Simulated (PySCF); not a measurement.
**Phosphorus pentafluoride (PF₅): electronic excitations**

Wanted: the electronic excitations of Phosphorus pentafluoride (PF₅) (`F[P@TB1](F)(F)(F)F`), by calculation.

Programs: PySCF 2.14.0, with density-fitted response routines of our own. Each step states its level of theory. These are calculated values for one molecule in the gas phase, unless marked as measured. Atoms are numbered from 0 throughout.

### Step 1. Starting geometry

6 atoms, charge 0, multiplicity 1; geometry from: GFN2-xTB.

Bonds of the start (Å): F0–P1 1.59, P1–F2 1.56, P1–F3 1.56, P1–F4 1.56, P1–F5 1.59.

### Step 2. Excited states and response: CAM-B3LYP/def2-SVPD

The job: settings as JSON, then the geometry in Å.

```
{"job": {"kind": "uv", "xc": "CAM-B3LYP", "basis": "def2-SVPD", "nstates": 8, "ntriplets": 3}, "charge": 0, "multiplicity": 1}
F      1.579153     0.132780    -0.125233
P      0.000478     0.000326    -0.004123
F     -0.149312     1.525516    -0.291951
F      0.153520    -0.498008     1.465024
F     -0.002327    -1.025578    -1.178820
F     -1.578390    -0.133047     0.113528
```

With the program's defaults for keys left out, this is: TDDFT CAM-B3LYP/def2-SVPD, vertical, gas phase, core orbitals frozen in the response.

On the command line:

```bash
$ OMP_NUM_THREADS=1 python probes_run.py task.json out
```

This one command runs all jobs of the session in turn.

What will the session give for the following? lowest singlet (CAM-B3LYP/def2-SVPD); brightest single state of those computed; lowest triplet. Wanted: lowest singlet; brightest single state of those computed; lowest triplet.

**Answer**, as computed:

| quantity | value |
| --- | --- |
| lowest singlet (CAM-B3LYP/def2-SVPD) | 10.28 eV (121 nm), f = 0.000 |
| brightest single state of those computed | state 5, 11.50 eV, f = 0.157 |
| lowest triplet | 9.85 eV |

What this shows: The first singlet state (HOMO→LUMO 0.89) lies at 10.28 eV and is dark; of the 8 states computed, the strongest absorption comes from state 5 at 11.50 eV. The lowest triplet lies 0.43 eV below the lowest singlet (triplets in Tamm-Dancoff, singlets in full TDDFT). The dipole moment, 0.00 D, compares with 0.00 D measured (one conformer here). The polarisability is 7 % above the measured 3.65 Å³.

**Sources of the measured values.**

From NIST CCCBDB Release 22 (SRD 101), experimental dipoles, for the gas: dipole moment 0 D.

From NIST CCCBDB Release 22 (SRD 101), experimental polarizabilities, for the gas: polarisability 3.65 Å³.

The TDDFT CAM-B3LYP/def2-SVPD run behind this (6 atoms in its input) took 14 s on one thread (processor not recorded).
